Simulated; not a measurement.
# SiH₄ (singlet): PBE, r2SCAN, B97M-V, PBE0, B3LYP, CAM-B3LYP over a scan of the distance H1–H2 along a hydrogen transfer, cc-pVTZ, part 2 of 3

Gaussian basis; cc-pVTZ, all electrons in the functionals. The steps go on from the part before.

### 13 B97M-V, 0.836 Å

Input file in.yaml:

```yaml
crystal:
  periodic: [false, false, false]
  atoms:
    - {symbol: H, position_ang: [-2.712346, 0.054876, 0.000000]}
    - {symbol: H, position_ang: [-1.876346, 0.054876, 0.000000]}
    - {symbol: Si, position_ang: [0.112654, 0.054876, 0.000000]}
    - {symbol: H, position_ang: [0.724834, -0.819409, 1.090012]}
    - {symbol: H, position_ang: [0.724834, -0.819409, -1.090012]}
basis:
  gaussian: {orbitals: cc-pVTZ}
magnetization: {spin_polarized: true, initial_magnetization: 0}
hamiltonian: {xc: {name: B97M-V}}
```

Run with:

```
$ dft run in.yaml --threads 1 --pin off --events-out ev --progress --plain --max-ram 2393MiB
```

Output, cut to the lines that bear on the results:

```text
Functional definition: B97M-V
  name "B97M-V"
  cite "Mardirossian & Head-Gordon, J. Chem. Phys. 142, 074111 (2015) doi:10.1063/1.4907719"
  cite "Becke, J. Chem. Phys. 107, 8554 (1997) doi:10.1063/1.475007"
  cite "Vydrov & Van Voorhis, J. Chem. Phys. 133, 244103 (2010) doi:10.1063/1.3521275"
  # Of w^i u^j: cxij and so on, Table III.
[...]
  gx(w, u) = cx00 + cx01*u + cx02*u^2 + (cx10 + cx11*u)*w
[...]
  gos(w, u) = cos00 + cos01*u + cos03*u^3 + cos10*w + cos32*w^3*u^2
[...]
      + integral(e_c_pw_mod_opposite_spin*gos(b97_w_opposite, b97_u_opposite)) + vv10(b, c)
515 factors; their error is unknown
[...]
mean field -7937.76695538 eV, -291.7075551984 hartree, gradient 2.7e-5 eV, S^2 0.000000; 1 other end points of the search recorded, 0 dependent functions left out
reference -7937.76700435 eV, -291.7075569983 hartree; 9, 9 occupied and 81, 81 virtual orbitals, 515 factors
Total energy: -7937.76700435 eV, -291.7075569983 hartree
```

Run time: 7 s. Hardware: 1 thread of Intel Xeon Platinum 8259CL at 2.50GHz, shared host.

From the report: ⟨S²⟩ of the determinant 0.000 (pure singlet: 0.00).

From 0.745 Å: +8.4 kJ/mol.

### 14 B97M-V, 1.019 Å

Input file in.yaml:

```yaml
crystal:
  periodic: [false, false, false]
  atoms:
    - {symbol: H, position_ang: [-2.718089, 0.054876, 0.000000]}
    - {symbol: H, position_ang: [-1.699089, 0.054876, 0.000000]}
    - {symbol: Si, position_ang: [0.106911, 0.054876, 0.000000]}
    - {symbol: H, position_ang: [0.719091, -0.819409, 1.090012]}
    - {symbol: H, position_ang: [0.719091, -0.819409, -1.090012]}
basis:
  gaussian: {orbitals: cc-pVTZ}
magnetization: {spin_polarized: true, initial_magnetization: 0}
hamiltonian: {xc: {name: B97M-V}}
```

Same command.

Output, cut to the lines that bear on the results:

```text
Functional definition: B97M-V
  name "B97M-V"
  cite "Mardirossian & Head-Gordon, J. Chem. Phys. 142, 074111 (2015) doi:10.1063/1.4907719"
  cite "Becke, J. Chem. Phys. 107, 8554 (1997) doi:10.1063/1.475007"
  cite "Vydrov & Van Voorhis, J. Chem. Phys. 133, 244103 (2010) doi:10.1063/1.3521275"
  # Of w^i u^j: cxij and so on, Table III.
[...]
  gx(w, u) = cx00 + cx01*u + cx02*u^2 + (cx10 + cx11*u)*w
[...]
  gos(w, u) = cos00 + cos01*u + cos03*u^3 + cos10*w + cos32*w^3*u^2
[...]
      + integral(e_c_pw_mod_opposite_spin*gos(b97_w_opposite, b97_u_opposite)) + vv10(b, c)
515 factors; their error is unknown
[...]
mean field -7937.33141376 eV, -291.6915493392 hartree, gradient 3.4e-6 eV, S^2 0.000000; 1 other end points of the search recorded, 0 dependent functions left out
reference -7937.33146290 eV, -291.6915511452 hartree; 9, 9 occupied and 81, 81 virtual orbitals, 515 factors
Total energy: -7937.33146290 eV, -291.6915511452 hartree
```

It took 11 s on 1 thread of Intel Xeon Platinum 8259CL at 2.50GHz, shared host.

From the report: ⟨S²⟩ of the determinant 0.000 (pure singlet: 0.00).

From 0.745 Å: +50.4 kJ/mol.

### 15 B97M-V, 1.202 Å

Input file in.yaml:

```yaml
crystal:
  periodic: [false, false, false]
  atoms:
    - {symbol: H, position_ang: [-2.723832, 0.054876, 0.000000]}
    - {symbol: H, position_ang: [-1.521832, 0.054876, 0.000000]}
    - {symbol: Si, position_ang: [0.101168, 0.054876, 0.000000]}
    - {symbol: H, position_ang: [0.713348, -0.819409, 1.090012]}
    - {symbol: H, position_ang: [0.713348, -0.819409, -1.090012]}
basis:
  gaussian: {orbitals: cc-pVTZ}
magnetization: {spin_polarized: true, initial_magnetization: 0}
hamiltonian: {xc: {name: B97M-V}}
```

The command is unchanged.

Output, cut to the lines that bear on the results:

```text
Functional definition: B97M-V
  name "B97M-V"
  cite "Mardirossian & Head-Gordon, J. Chem. Phys. 142, 074111 (2015) doi:10.1063/1.4907719"
  cite "Becke, J. Chem. Phys. 107, 8554 (1997) doi:10.1063/1.475007"
  cite "Vydrov & Van Voorhis, J. Chem. Phys. 133, 244103 (2010) doi:10.1063/1.3521275"
  # Of w^i u^j: cxij and so on, Table III.
[...]
  gx(w, u) = cx00 + cx01*u + cx02*u^2 + (cx10 + cx11*u)*w
[...]
  gos(w, u) = cos00 + cos01*u + cos03*u^3 + cos10*w + cos32*w^3*u^2
[...]
      + integral(e_c_pw_mod_opposite_spin*gos(b97_w_opposite, b97_u_opposite)) + vv10(b, c)
515 factors; their error is unknown
[...]
mean field -7936.84225646 eV, -291.6735731400 hartree, gradient 2.1e-5 eV, S^2 0.305390; 4 other end points of the search recorded, 0 dependent functions left out
reference -7936.84230694 eV, -291.6735749953 hartree; 9, 9 occupied and 81, 81 virtual orbitals, 515 factors
Total energy: -7936.84230694 eV, -291.6735749953 hartree
```

It took 21 s on 1 thread of Intel Xeon Platinum 8259CL at 2.50GHz, shared host.

From the report: ⟨S²⟩ of the determinant 0.305 (pure singlet: 0.00).

From 0.745 Å: +97.6 kJ/mol.

### 16 B97M-V, 1.385 Å

Input file in.yaml:

```yaml
crystal:
  periodic: [false, false, false]
  atoms:
    - {symbol: H, position_ang: [-2.729575, 0.054876, 0.000000]}
    - {symbol: H, position_ang: [-1.344575, 0.054876, 0.000000]}
    - {symbol: Si, position_ang: [0.095425, 0.054876, 0.000000]}
    - {symbol: H, position_ang: [0.707605, -0.819409, 1.090012]}
    - {symbol: H, position_ang: [0.707605, -0.819409, -1.090012]}
basis:
  gaussian: {orbitals: cc-pVTZ}
magnetization: {spin_polarized: true, initial_magnetization: 0}
hamiltonian: {xc: {name: B97M-V}}
```

Launched as before.

Output, cut to the lines that bear on the results:

```text
Functional definition: B97M-V
  name "B97M-V"
  cite "Mardirossian & Head-Gordon, J. Chem. Phys. 142, 074111 (2015) doi:10.1063/1.4907719"
  cite "Becke, J. Chem. Phys. 107, 8554 (1997) doi:10.1063/1.475007"
  cite "Vydrov & Van Voorhis, J. Chem. Phys. 133, 244103 (2010) doi:10.1063/1.3521275"
  # Of w^i u^j: cxij and so on, Table III.
[...]
  gx(w, u) = cx00 + cx01*u + cx02*u^2 + (cx10 + cx11*u)*w
[...]
  gos(w, u) = cos00 + cos01*u + cos03*u^3 + cos10*w + cos32*w^3*u^2
[...]
      + integral(e_c_pw_mod_opposite_spin*gos(b97_w_opposite, b97_u_opposite)) + vv10(b, c)
515 factors; their error is unknown
[...]
mean field -7936.40361957 eV, -291.6574535315 hartree, gradient 1.4e-5 eV, S^2 0.681968; 2 other end points of the search recorded, 0 dependent functions left out
reference -7936.40367135 eV, -291.6574554347 hartree; 9, 9 occupied and 81, 81 virtual orbitals, 515 factors
Total energy: -7936.40367135 eV, -291.6574554347 hartree
```

It took 13 s on 1 thread of Intel Xeon Platinum 8259CL at 2.50GHz, shared host.

From the report: ⟨S²⟩ of the determinant 0.682 (pure singlet: 0.00). The determinant is far from a pure spin state, so its energy mixes those of several spin states (harmless only where they are near-degenerate, as at dissociation).

From 0.745 Å: +139.9 kJ/mol.

### 17 PBE0, 0.745 Å

Input file in.yaml:

```yaml
crystal:
  periodic: [false, false, false]
  atoms:
    - {symbol: H, position_ang: [-2.709490, 0.054876, 0.000000]}
    - {symbol: H, position_ang: [-1.964490, 0.054876, 0.000000]}
    - {symbol: Si, position_ang: [0.115510, 0.054876, 0.000000]}
    - {symbol: H, position_ang: [0.727690, -0.819409, 1.090012]}
    - {symbol: H, position_ang: [0.727690, -0.819409, -1.090012]}
basis:
  gaussian: {orbitals: cc-pVTZ}
magnetization: {spin_polarized: true, initial_magnetization: 0}
hamiltonian: {xc: {name: PBE0}}
output: {forces: true, orbitals: {seedname: orbitals}}
```

Same command.

Output, cut to the lines that bear on the results:

```text
Functional definition: PBE0
  name "PBE0"
  cite "Adamo & Barone, J. Chem. Phys. 110, 6158 (1999) doi:10.1063/1.478522"
  cite "Perdew, Burke & Ernzerhof, Phys. Rev. Lett. 77, 3865 (1996) doi:10.1103/PhysRevLett.77.3865"
  parent pbe
[...]
524 factors; their error is unknown
[...]
mean field -7936.23282036 eV, -291.6511767763 hartree, gradient 1.5e-6 eV, S^2 0.000000; 1 other end points of the search recorded, 0 dependent functions left out
[...]
Atom 1 at    -1.964490     0.054876     0.000000 Å, force     0.217565     0.128143     0.000000 eV/Å
Atom 2 at     0.115510     0.054876     0.000000 Å, force     0.930701     0.431391    -0.000000 eV/Å
Atom 3 at     0.727690    -0.819409     1.090012 Å, force    -0.170701    -0.147746     0.064163 eV/Å
Atom 4 at     0.727690    -0.819409    -1.090012 Å, force    -0.170701    -0.147746    -0.064163 eV/Å
Dipole moment:    -0.082697    -0.027608    -0.000000 e Å
```

Run time: 3.8 s. Hardware: 1 thread of Intel Xeon Platinum 8259CL at 2.50GHz, shared host.

From the report: ⟨S²⟩ of the determinant 0.000 (pure singlet: 0.00).

### 18 PBE0, 0.836 Å

Input file in.yaml:

```yaml
crystal:
  periodic: [false, false, false]
  atoms:
    - {symbol: H, position_ang: [-2.712346, 0.054876, 0.000000]}
    - {symbol: H, position_ang: [-1.876346, 0.054876, 0.000000]}
    - {symbol: Si, position_ang: [0.112654, 0.054876, 0.000000]}
    - {symbol: H, position_ang: [0.724834, -0.819409, 1.090012]}
    - {symbol: H, position_ang: [0.724834, -0.819409, -1.090012]}
basis:
  gaussian: {orbitals: cc-pVTZ}
magnetization: {spin_polarized: true, initial_magnetization: 0}
hamiltonian: {xc: {name: PBE0}}
output: {forces: true, orbitals: {seedname: orbitals}}
```

Same command.

Output, cut to the lines that bear on the results:

```text
Functional definition: PBE0
  name "PBE0"
  cite "Adamo & Barone, J. Chem. Phys. 110, 6158 (1999) doi:10.1063/1.478522"
  cite "Perdew, Burke & Ernzerhof, Phys. Rev. Lett. 77, 3865 (1996) doi:10.1103/PhysRevLett.77.3865"
  parent pbe
[...]
524 factors; their error is unknown
[...]
mean field -7936.14099214 eV, -291.6478021516 hartree, gradient 7.8e-6 eV, S^2 0.000000; 1 other end points of the search recorded, 0 dependent functions left out
[...]
Atom 1 at    -1.876346     0.054876     0.000000 Å, force    -1.982852     0.186959     0.000000 eV/Å
Atom 2 at     0.112654     0.054876     0.000000 Å, force     0.978260     0.383713    -0.000000 eV/Å
Atom 3 at     0.724834    -0.819409     1.090012 Å, force    -0.202806    -0.128836     0.068526 eV/Å
Atom 4 at     0.724834    -0.819409    -1.090012 Å, force    -0.202806    -0.128836    -0.068526 eV/Å
Dipole moment:    -0.073913    -0.020303    -0.000000 e Å
```

Run time: 3.8 s. Hardware: 1 thread of Intel Xeon Platinum 8259CL at 2.50GHz, shared host.

From the report: ⟨S²⟩ of the determinant 0.000 (pure singlet: 0.00).

From 0.745 Å: +8.9 kJ/mol.

Orbitals, density, ELF and potential are computed afterwards from the orbital file.

Frontier orbitals at PBE0/cc-pVTZ (alpha spin), with the share of their density that lies nearest to each atom:

```tsv
orbital	energy (eV)	lies on
HOMO-1	-9.17	H4, H5 about 40 % each; Si3 18 %
HOMO	-6.56	Si3 57 %; H4, H5 about 13 % each; H1 10 %
LUMO	-2.99	Si3 53 %; 4 H atoms about 12 % each
```

ELF in a plane through or near 4 of the atoms.

Values, 10 rows by 14 columns:
```
0.00 0.00 0.00 0.00 0.00 0.00 0.00 0.00 0.00 0.00 0.00 0.00 0.00 0.00
0.00 0.00 0.00 0.00 0.07 0.11 0.02 0.00 0.00 0.00 0.00 0.00 0.00 0.00
0.00 0.00 0.01 0.55 0.98 0.98 0.60 0.04 0.00 0.00 0.00 0.00 0.00 0.00
0.00 0.00 0.11 0.88 1.00 1.00 0.86 0.16 0.04 0.35 0.83 0.39 0.00 0.00
0.00 0.00 0.03 0.39 0.94 0.98 0.47 0.36 0.68 0.99 1.00 0.98 0.18 0.00
0.00 0.00 0.01 0.07 0.42 0.49 0.10 0.46 0.94 1.00 1.00 0.99 0.31 0.00
0.00 0.00 0.09 0.81 1.00 1.00 0.85 0.23 0.18 0.79 0.98 0.81 0.03 0.00
0.00 0.00 0.05 0.79 0.99 0.99 0.76 0.08 0.01 0.02 0.10 0.02 0.00 0.00
0.00 0.00 0.00 0.07 0.68 0.74 0.22 0.01 0.00 0.00 0.00 0.00 0.00 0.00
0.00 0.00 0.00 0.00 0.00 0.01 0.00 0.00 0.00 0.00 0.00 0.00 0.00 0.00
```
The map spans 9.5 Å across and 7.4 Å up, centred on the molecule. Atoms in the plane (x, y in Å): H1 (2.1, 0.0), H2 (1.3, 0.0), H4 (-1.4, 1.1), H5 (-1.4, -1.1).

log10 of the density (e/Å³) in the same plane.

Ten even steps from '0' (-4.0) to '9' (0.1):
```
0000000000000000000000000000
0000000112221100000000000000
0000001223332211000000000000
0000122344444322110000000000
0000234556665543222221100000
0001234677776644333332210000
0001345789987765555554331100
0001345789998766666665432100
0001345789998877788887543200
0001345678889877899997653200
0001345678889877899997653200
0001345789998877788887643200
0001345789998766666665432100
0001345789987765555554331100
0001234677776654333332210000
0000234566665543222221100000
0000122344444322110000000000
0000001223332211000000000000
0000000112221100000000000000
0000000000000000000000000000
```
The map spans 9.5 Å across and 7.4 Å up, centred on the molecule. Atoms in the plane (x, y in Å): H1 (2.1, 0.0), H2 (1.3, 0.0), H4 (-1.4, 1.1), H5 (-1.4, -1.1).

On the surface of density 0.002 e/bohr³ the electrostatic potential runs from -0.58 to 2.38 V.

### 19 PBE0, 1.019 Å

Input file in.yaml:

```yaml
crystal:
  periodic: [false, false, false]
  atoms:
    - {symbol: H, position_ang: [-2.718089, 0.054876, 0.000000]}
    - {symbol: H, position_ang: [-1.699089, 0.054876, 0.000000]}
    - {symbol: Si, position_ang: [0.106911, 0.054876, 0.000000]}
    - {symbol: H, position_ang: [0.719091, -0.819409, 1.090012]}
    - {symbol: H, position_ang: [0.719091, -0.819409, -1.090012]}
basis:
  gaussian: {orbitals: cc-pVTZ}
magnetization: {spin_polarized: true, initial_magnetization: 0}
hamiltonian: {xc: {name: PBE0}}
output: {forces: true, orbitals: {seedname: orbitals}}
```

Same command.

Output, cut to the lines that bear on the results:

```text
Functional definition: PBE0
  name "PBE0"
  cite "Adamo & Barone, J. Chem. Phys. 110, 6158 (1999) doi:10.1063/1.478522"
  cite "Perdew, Burke & Ernzerhof, Phys. Rev. Lett. 77, 3865 (1996) doi:10.1103/PhysRevLett.77.3865"
  parent pbe
[...]
524 factors; their error is unknown
[...]
mean field -7935.62906195 eV, -291.6289890642 hartree, gradient 1.7e-5 eV, S^2 0.225975; 3 other end points of the search recorded, 0 dependent functions left out
[...]
Atom 1 at    -1.699089     0.054876     0.000000 Å, force    -2.937475     0.308220     0.000000 eV/Å
Atom 2 at     0.106911     0.054876     0.000000 Å, force     0.996240    -0.067785     0.000000 eV/Å
Atom 3 at     0.719091    -0.819409     1.090012 Å, force    -0.297427     0.057822     0.106000 eV/Å
Atom 4 at     0.719091    -0.819409    -1.090012 Å, force    -0.297427     0.057822    -0.106000 eV/Å
Dipole moment:    -0.019875     0.014560    -0.000000 e Å
```

It took 5.5 s on 1 thread of Intel Xeon Platinum 8259CL at 2.50GHz, shared host.

From the report: ⟨S²⟩ of the determinant 0.226 (pure singlet: 0.00).

From 0.745 Å: +58.3 kJ/mol.

### 20 PBE0, 1.202 Å

Input file in.yaml:

```yaml
crystal:
  periodic: [false, false, false]
  atoms:
    - {symbol: H, position_ang: [-2.723832, 0.054876, 0.000000]}
    - {symbol: H, position_ang: [-1.521832, 0.054876, 0.000000]}
    - {symbol: Si, position_ang: [0.101168, 0.054876, 0.000000]}
    - {symbol: H, position_ang: [0.713348, -0.819409, 1.090012]}
    - {symbol: H, position_ang: [0.713348, -0.819409, -1.090012]}
basis:
  gaussian: {orbitals: cc-pVTZ}
magnetization: {spin_polarized: true, initial_magnetization: 0}
hamiltonian: {xc: {name: PBE0}}
output: {orbitals: {seedname: orbitals}}
```

The command is unchanged.

Output, cut to the lines that bear on the results:

```text
Functional definition: PBE0
  name "PBE0"
  cite "Adamo & Barone, J. Chem. Phys. 110, 6158 (1999) doi:10.1063/1.478522"
  cite "Perdew, Burke & Ernzerhof, Phys. Rev. Lett. 77, 3865 (1996) doi:10.1103/PhysRevLett.77.3865"
  parent pbe
[...]
524 factors; their error is unknown
[...]
mean field -7935.22085905 eV, -291.6139878842 hartree, gradient 5.3e-5 eV, S^2 0.645371; 3 other end points of the search recorded, 0 dependent functions left out
reference -7935.22088321 eV, -291.6139887721 hartree; 9, 9 occupied and 81, 81 virtual orbitals, 524 factors
Total energy: -7935.22088321 eV, -291.6139887721 hartree
```

Wall time 5.5 s (1 thread of Intel Xeon Platinum 8259CL at 2.50GHz, shared host).

From the report: ⟨S²⟩ of the determinant 0.645 (pure singlet: 0.00). The determinant is far from a pure spin state, so its energy mixes those of several spin states (harmless only where they are near-degenerate, as at dissociation).

From 0.745 Å: +97.6 kJ/mol.

### 21 PBE0, 1.385 Å

Input file in.yaml:

```yaml
crystal:
  periodic: [false, false, false]
  atoms:
    - {symbol: H, position_ang: [-2.729575, 0.054876, 0.000000]}
    - {symbol: H, position_ang: [-1.344575, 0.054876, 0.000000]}
    - {symbol: Si, position_ang: [0.095425, 0.054876, 0.000000]}
    - {symbol: H, position_ang: [0.707605, -0.819409, 1.090012]}
    - {symbol: H, position_ang: [0.707605, -0.819409, -1.090012]}
basis:
  gaussian: {orbitals: cc-pVTZ}
magnetization: {spin_polarized: true, initial_magnetization: 0}
hamiltonian: {xc: {name: PBE0}}
output: {orbitals: {seedname: orbitals}}
```

Same command.

Output, cut to the lines that bear on the results:

```text
Functional definition: PBE0
  name "PBE0"
  cite "Adamo & Barone, J. Chem. Phys. 110, 6158 (1999) doi:10.1063/1.478522"
  cite "Perdew, Burke & Ernzerhof, Phys. Rev. Lett. 77, 3865 (1996) doi:10.1103/PhysRevLett.77.3865"
  parent pbe
[...]
524 factors; their error is unknown
[...]
mean field -7934.94599114 eV, -291.6038866749 hartree, gradient 1.4e-5 eV, S^2 0.859966; 3 other end points of the search recorded, 0 dependent functions left out
reference -7934.94601576 eV, -291.6038875796 hartree; 9, 9 occupied and 81, 81 virtual orbitals, 524 factors
Total energy: -7934.94601576 eV, -291.6038875796 hartree
```

Wall time 4.3 s (1 thread of Intel Xeon Platinum 8259CL at 2.50GHz, shared host).

From the report: ⟨S²⟩ of the determinant 0.860 (pure singlet: 0.00). The determinant is far from a pure spin state, so its energy mixes those of several spin states (harmless only where they are near-degenerate, as at dissociation).

From 0.745 Å: +124.2 kJ/mol.

### 22 B3LYP, 0.745 Å

Input file in.yaml:

```yaml
crystal:
  periodic: [false, false, false]
  atoms:
    - {symbol: H, position_ang: [-2.709490, 0.054876, 0.000000]}
    - {symbol: H, position_ang: [-1.964490, 0.054876, 0.000000]}
    - {symbol: Si, position_ang: [0.115510, 0.054876, 0.000000]}
    - {symbol: H, position_ang: [0.727690, -0.819409, 1.090012]}
    - {symbol: H, position_ang: [0.727690, -0.819409, -1.090012]}
basis:
  gaussian: {orbitals: cc-pVTZ}
magnetization: {spin_polarized: true, initial_magnetization: 0}
hamiltonian: {xc: {name: B3LYP}}
```

Launched as before.

Output, cut to the lines that bear on the results:

```text
Functional definition: B3LYP
  name "B3LYP"
  cite "Stephens, Devlin, Chabalowski & Frisch, J. Phys. Chem. 98, 11623 (1994) doi:10.1021/j100096a001"
  cite "Becke, Phys. Rev. A 38, 3098 (1988) doi:10.1103/PhysRevA.38.3098"
  cite "Lee, Yang & Parr, Phys. Rev. B 37, 785 (1988) doi:10.1103/PhysRevB.37.785"
  cite "Vosko, Wilk & Nusair, Can. J. Phys. 58, 1200 (1980) doi:10.1139/p80-159"
[...]
524 factors; their error is unknown
[...]
mean field -7940.69725952 eV, -291.8152418896 hartree, gradient 2.2e-5 eV, S^2 0.000000; 1 other end points of the search recorded, 0 dependent functions left out
reference -7940.69747576 eV, -291.8152498360 hartree; 9, 9 occupied and 81, 81 virtual orbitals, 524 factors
Total energy: -7940.69747576 eV, -291.8152498360 hartree
```

It took 2.6 s on 1 thread of Intel Xeon Platinum 8259CL at 2.50GHz, shared host.

From the report: ⟨S²⟩ of the determinant 0.000 (pure singlet: 0.00).

### 23 B3LYP, 0.836 Å

Input file in.yaml:

```yaml
crystal:
  periodic: [false, false, false]
  atoms:
    - {symbol: H, position_ang: [-2.712346, 0.054876, 0.000000]}
    - {symbol: H, position_ang: [-1.876346, 0.054876, 0.000000]}
    - {symbol: Si, position_ang: [0.112654, 0.054876, 0.000000]}
    - {symbol: H, position_ang: [0.724834, -0.819409, 1.090012]}
    - {symbol: H, position_ang: [0.724834, -0.819409, -1.090012]}
basis:
  gaussian: {orbitals: cc-pVTZ}
magnetization: {spin_polarized: true, initial_magnetization: 0}
hamiltonian: {xc: {name: B3LYP}}
```

Same command.

Output, cut to the lines that bear on the results:

```text
Functional definition: B3LYP
  name "B3LYP"
  cite "Stephens, Devlin, Chabalowski & Frisch, J. Phys. Chem. 98, 11623 (1994) doi:10.1021/j100096a001"
  cite "Becke, Phys. Rev. A 38, 3098 (1988) doi:10.1103/PhysRevA.38.3098"
  cite "Lee, Yang & Parr, Phys. Rev. B 37, 785 (1988) doi:10.1103/PhysRevB.37.785"
  cite "Vosko, Wilk & Nusair, Can. J. Phys. 58, 1200 (1980) doi:10.1139/p80-159"
[...]
524 factors; their error is unknown
[...]
mean field -7940.59079015 eV, -291.8113292122 hartree, gradient 3.8e-6 eV, S^2 0.000000; 1 other end points of the search recorded, 0 dependent functions left out
reference -7940.59100550 eV, -291.8113371261 hartree; 9, 9 occupied and 81, 81 virtual orbitals, 524 factors
Total energy: -7940.59100550 eV, -291.8113371261 hartree
```

Run time: 3.4 s. Hardware: 1 thread of Intel Xeon Platinum 8259CL at 2.50GHz, shared host.

From the report: ⟨S²⟩ of the determinant 0.000 (pure singlet: 0.00).

From 0.745 Å: +10.3 kJ/mol.

### 24 B3LYP, 1.019 Å

Input file in.yaml:

```yaml
crystal:
  periodic: [false, false, false]
  atoms:
    - {symbol: H, position_ang: [-2.718089, 0.054876, 0.000000]}
    - {symbol: H, position_ang: [-1.699089, 0.054876, 0.000000]}
    - {symbol: Si, position_ang: [0.106911, 0.054876, 0.000000]}
    - {symbol: H, position_ang: [0.719091, -0.819409, 1.090012]}
    - {symbol: H, position_ang: [0.719091, -0.819409, -1.090012]}
basis:
  gaussian: {orbitals: cc-pVTZ}
magnetization: {spin_polarized: true, initial_magnetization: 0}
hamiltonian: {xc: {name: B3LYP}}
```

Same command.

Output, cut to the lines that bear on the results:

```text
Functional definition: B3LYP
  name "B3LYP"
  cite "Stephens, Devlin, Chabalowski & Frisch, J. Phys. Chem. 98, 11623 (1994) doi:10.1021/j100096a001"
  cite "Becke, Phys. Rev. A 38, 3098 (1988) doi:10.1103/PhysRevA.38.3098"
  cite "Lee, Yang & Parr, Phys. Rev. B 37, 785 (1988) doi:10.1103/PhysRevB.37.785"
  cite "Vosko, Wilk & Nusair, Can. J. Phys. 58, 1200 (1980) doi:10.1139/p80-159"
[...]
524 factors; their error is unknown
[...]
mean field -7940.04709413 eV, -291.7913487520 hartree, gradient 3.9e-6 eV, S^2 0.021850; 3 other end points of the search recorded, 0 dependent functions left out
reference -7940.04729881 eV, -291.7913562738 hartree; 9, 9 occupied and 81, 81 virtual orbitals, 524 factors
Total energy: -7940.04729881 eV, -291.7913562738 hartree
```

Run time: 5.5 s. Hardware: 1 thread of Intel Xeon Platinum 8259CL at 2.50GHz, shared host.

From the report: ⟨S²⟩ of the determinant 0.022 (pure singlet: 0.00).

From 0.745 Å: +62.7 kJ/mol.

(Continued in part 3 of 3.)
